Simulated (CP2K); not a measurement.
# C4H6 (methylenecyclopropane): AM1

Aim: the vertical ionisation energy of C4H6 (methylenecyclopropane) at AM1, from 2 runs. 

Program for the calculation: CP2K 2026.2.

**Measured values to compare with.**

From NIST CCCBDB, for the gas: dipole moment 0.4 D.

The runs below are set against these values where they give the same quantity.

### 1 The system as given

The species is C4H6 (10 atoms), meant as a singlet with charge 0. As SMILES, `C=C1CC1`. The shape is that of a PBE0-D4/def2-TZVP optimisation.

Bond lengths: C1–C2 1.314 Å, C2–C3 1.458 Å, C2–C4 1.458 Å, C3–C4 1.528 Å, C1–H5 1.085 Å, C1–H6 1.085 Å, C3–H7 1.085 Å, C3–H8 1.085 Å, C4–H9 1.085 Å, C4–H10 1.085 Å. Some angles: C1–C2–C3 148.4°, C1–C2–C4 148.4°, C3–C2–C4 63.2°, C2–C3–C4 58.4°, C2–C4–C3 58.4°, C2–C1–H5 121.2°, C2–C1–H6 121.2°, C2–C3–H7 118.7°, C2–C3–H8 118.7°, C4–C3–H7 117.7°.

### 2 The energy at AM1

qs.inp reads:

```
&GLOBAL
 PROJECT_NAME qs
 RUN_TYPE ENERGY
 PRINT_LEVEL MEDIUM
&END GLOBAL
&FORCE_EVAL
 METHOD QUICKSTEP
 &DFT
  CHARGE 0
  MULTIPLICITY 1
  &QS
   METHOD AM1
   EPS_DEFAULT 1.0E-10
   &SE
    &COULOMB
     CUTOFF [angstrom] 50
     RC_RANGE [angstrom] 0
    &END COULOMB
    &EXCHANGE
     CUTOFF [angstrom] 50
     RC_RANGE [angstrom] 0
    &END EXCHANGE
   &END SE
  &END QS
  # isolated system
  &POISSON
   PERIODIC NONE
   POISSON_SOLVER ANALYTIC
  &END POISSON
  &SCF
   SCF_GUESS ATOMIC
   EPS_SCF 1.0E-07
   MAX_SCF 100
   ADDED_MOS 2
   &DIAGONALIZATION
    ALGORITHM STANDARD
   &END DIAGONALIZATION
   &MIXING
    METHOD DIRECT_P_MIXING
    ALPHA 0.4
   &END MIXING
  &END SCF
  &PRINT
   &MOMENTS
    PERIODIC F
    REFERENCE COM
    MAX_MOMENT 1
   &END MOMENTS
   &MO ON
    ENERGIES T
    OCCUPATION_NUMBERS T
    NDIGITS 6
    &EACH
     QS_SCF 0
    &END EACH
    ADD_LAST NUMERIC
   &END MO
   &HIRSHFELD OFF
   &END HIRSHFELD
  &END PRINT
 &END DFT
 &SUBSYS
  &CELL
   ABC [angstrom] 15.4 15.7 15.5
   PERIODIC NONE
  &END CELL
  &COORD
   C      6.524415     8.663200     6.782255
   C      7.503765     8.074790     7.432225
   C      8.330695     6.889360     7.624025
   C      8.527015     8.147590     8.468275
   H      5.986445     8.151030     5.991665
   H      6.223975     9.678890     7.016495
   H      7.893105     6.021110     8.106165
   H      9.087485     6.656160     6.881925
   H      9.413555     8.745870     8.284075
   H      8.219205     8.110890     9.508335
  &END COORD
 &END SUBSYS
&END FORCE_EVAL
```

Started as:

```sh
$ OMP_NUM_THREADS=1 cp2k.psmp -i qs.inp -o qs.out
```

Log:

```text
CP2K| version string:                                       CP2K version 2026.2
[...]
 GLOBAL| Method name                                                        CP2K
[...]
 GLOBAL| Run type                                                         ENERGY
[...]
                             - Atoms:                                         10
[...]
                             - Spherical basis functions:                     22
[...]
 Number of electrons:                                                         22
[...]
     1 P_Mix/Diag. 0.40E+00    0.0     0.75997048       -14.7432058056 -1.47E+01
[...]
    16 DIIS/Diag.  0.33E-07    0.0     0.00000005       -21.7821321453 -5.68E-14
  *** SCF run converged in    16 steps ***
  Core-core repulsion energy [eV]:                           1356.07145194612986
  Core Hamiltonian energy [eV]:                              -905.91326487784625
  Two-electron integral energy [eV]:                        -2085.76029217585938
  Electronic energy [eV]:                                   -1948.79341096577582
  Total energy [eV]:                                         -592.72195901964596
  Atomic reference energy [eV]:                               594.83984102578768
  Heat of formation [kcal/mol]:                                48.83952317449432
[...]
 SE_DIPOLE| Moment [Debye]         -0.08288338       0.05003883      -0.05519900
 SE_DIPOLE| Derivative [a.u.]       0.00000000       0.00000000       0.00000000
 ENERGY| Total FORCE_EVAL ( QS ) energy [hartree]            -21.782132145287271
[...]
```

It took 0.22 s on 1 thread of Arm Neoverse V2, shared host.

### 3 The doublet cation, same level

run.inp reads:

```
&global
  project_name run
  run_type ENERGY
  print_level MEDIUM
&end global

&force_eval
  method QS
  &dft
    charge 1
    multiplicity 2
    unrestricted_kohn_sham T
    # Quickstep
    &qs
      method AM1
      eps_default 1.0E-10
      &se
        &coulomb
          cutoff [angstrom] 50
          rc_range [angstrom] 0
        &end coulomb
        &exchange
          cutoff [angstrom] 50
          rc_range [angstrom] 0
        &end exchange
      &end se
    &end qs
    &poisson
      periodic NONE
      poisson_solver ANALYTIC
    &end poisson
    &scf
      scf_guess ATOMIC
      eps_scf 1.0E-07
      max_scf 100
      added_mos 2
      &diagonalization
        algorithm STANDARD
      &end diagonalization
      &mixing
        method DIRECT_P_MIXING
        alpha 0.4
      &end mixing
    &end scf
    &print
      &moments
        periodic F
        reference COM
        max_moment 1
      &end moments
      &mo ON
        energies T
        occupation_numbers T
        ndigits 6
        &each
          qs_scf 0
        &end each
        add_last NUMERIC
      &end mo
      &hirshfeld OFF
      &end hirshfeld
    &end print
  &end dft
  # structure
  &subsys
    # vacuum box
    &cell
      abc 15.4 15.7 15.5
      periodic NONE
    &end cell
    &coord
      C      6.524415     8.663200     6.782255
      C      7.503765     8.074790     7.432225
      C      8.330695     6.889360     7.624025
      C      8.527015     8.147590     8.468275
      H      5.986445     8.151030     5.991665
      H      6.223975     9.678890     7.016495
      H      7.893105     6.021110     8.106165
      H      9.087485     6.656160     6.881925
      H      9.413555     8.745870     8.284075
      H      8.219205     8.110890     9.508335
    &end coord
  &end subsys
&end force_eval
```

Started as:

```sh
$ OMP_NUM_THREADS=1 cp2k.psmp -i run.inp > run.out 2>&1
```

Log:

```text
CP2K| version string:                                       CP2K version 2026.2
[...]
 GLOBAL| Method name                                                        CP2K
[...]
 GLOBAL| Run type                                                         ENERGY
[...]
                             - Atoms:                                         10
[...]
                             - Spherical basis functions:                     22
[...]
 Number of electrons:                                                         11
[...]
     1 P_Mix/Diag. 0.40E+00    0.0     0.37469543       -14.3405084717 -1.43E+01
[...]
    26 DIIS/Diag.  0.31E-07    0.0     0.00000004       -21.4243702604 -4.97E-14
  *** SCF run converged in    26 steps ***
  Core-core repulsion energy [eV]:                           1356.07145194612986
  Core Hamiltonian energy [eV]:                              -878.66653683226991
  Two-electron integral energy [eV]:                        -2120.78335630670108
  Electronic energy [eV]:                                   -1939.05821498562045
  Total energy [eV]:                                         -582.98676303949060
  Atomic reference energy [eV]:                               594.83984102578768
  Heat of formation [kcal/mol]:                               273.33849351479006
[...]
 SE_DIPOLE| Moment [Debye]          1.63016285      -0.97976457       1.08174718
 SE_DIPOLE| Derivative [a.u.]       0.00000000       0.00000000       0.00000000
 ENERGY| Total FORCE_EVAL ( QS ) energy [hartree]            -21.424370260354330
[...]
```

Wall time 0.24 s (1 thread of Arm Neoverse V2, shared host).

### 4 Outcome

At AM1:

```
                                          quantity           value
                        singlet C4H6: total energy    -21.78213 Eh
                       singlet C4H6: dipole moment          0.11 D
                         singlet C4H6: HOMO energy       -10.16 eV
                         singlet C4H6: LUMO energy         1.22 eV
                       singlet C4H6: HOMO–LUMO gap        11.38 eV
                   singlet C4H6: heat of formation   48.8 kcal/mol
                      doublet cation: total energy    -21.42437 Eh
doublet cation: HOMO energy (highest over α and β)       -17.62 eV
 doublet cation: LUMO energy (lowest over α and β)        -9.30 eV
                 doublet cation: heat of formation  273.3 kcal/mol
vertical ionisation energy (to the doublet cation)        9.735 eV
```

**Reading.** Removing an electron at fixed nuclei costs 9.74 eV (224 kcal/mol). Experiment gives 0.40 D for the dipole moment (NIST CCCBDB), so the computed value is 0.29 D (72 %) too low.
